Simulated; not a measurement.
Results of r²SCAN+rVV10 (plane waves, PAW) for chalcopyrite AgGaS2.

Run with plane-wave cutoff 560 eV, 8×8×8 k mesh, Fermi–Dirac smearing 0.01 eV, no spin polarisation, scalar-relativistic PAW data made under PBE.

Cell (relaxed at this level):

```yaml
crystal:
  lattice:
    - [-2.86721, 2.86721, 5.16048]
    - [2.86721, -2.86721, 5.16048]
    - [2.86721, 2.86721, -5.16048]
  atoms:
    - { symbol: Ga, position: [0.50000, 0.50000, 0.00000] }
    - { symbol: Ga, position: [0.25000, 0.75000, 0.50000] }
    - { symbol: Ag, position: [0.00000, 0.00000, 0.00000] }
    - { symbol: Ag, position: [0.75000, 0.25000, 0.50000] }
    - { symbol: S, position: [0.87500, 0.83681, 0.46181] }
    - { symbol: S, position: [0.16319, 0.62500, 0.03819] }
    - { symbol: S, position: [0.37500, 0.41319, 0.53819] }
    - { symbol: S, position: [0.58681, 0.12500, 0.96181] }
```

Task: Give the computed bulk modulus, band gap and pressure derivative B′ of the bulk modulus.

Result: 
- bulk modulus: 71.7 GPa
- band gap: 1.57 eV
- pressure derivative B′ of the bulk modulus: 4.6

Measured, for comparison: band gap 2.73 eV (temperature not stated, not corrected to a static lattice, direct or pseudo-direct at Γ; as tabulated in Ghosh et al. (2024), arXiv:2401.16805); bulk modulus 67 GPa (temperature not stated, not corrected to a static lattice, our sources range from 60.0 to 72.2; as tabulated in Toher et al. (2017), arXiv:1611.05714). Computed (rounded) less measured: bulk modulus not scored (sources differ).

Note: the bulk modulus comes from volumes at which shape and atoms were relaxed.

Spin–orbit coupling is not included.

Computed values are for the static lattice.

The program is an electronic-structure code.
